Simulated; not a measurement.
## Ladder of methods for the formation enthalpy of rock-salt LiBr

Reference value: -1.819 eV/atom (measured, 298 K, copied from a table, unchecked, no zero-point or thermal correction; as tabulated in Wang et al. (2021), doi:10.1038/s41598-021-94550-5).

Problem. Which of these levels comes closest to the reference?
A) PBE-D4
B) HSE06
C) PBEsol
D) PBE

Solution. B, HSE06

```json
[
 {"level (code)": "PBE", "value (eV/atom)": "-1.546", "difference (eV/atom)": "+0.273"},
 {"level (code)": "PBEsol", "value (eV/atom)": "-1.558", "difference (eV/atom)": "+0.261"},
 {"level (code)": "PBE-D4", "value (eV/atom)": "-1.570", "difference (eV/atom)": "+0.249"},
 {"level (code)": "HSE06", "value (eV/atom)": "-1.674", "difference (eV/atom)": "+0.145"}
]
```

Of the ranked levels HSE06 (+0.145 eV/atom) comes nearest. Among them PBE (+0.273 eV/atom) misses by most. Every level misses the reference by more than 0.1 eV/atom. All 4 levels lie above the reference.

The measured value isn't corrected to a static lattice, so vibrations enter the comparison.  PBE, PBEsol, PBE-D4, HSE06: bromine's reference is solid Br2, while the standard state at 298 K is the liquid. HSE06: exact exchange on metals is sensitive to the k mesh and can open a false gap. LiBr is taken at each level's own relaxed cell; under HSE06 the lithium reference is a single-point run. The program's density-functional and Hartree–Fock values are scalar-relativistic unless marked +SOC, with PAW data made under PBE.

Differences are worked out from the printed values.
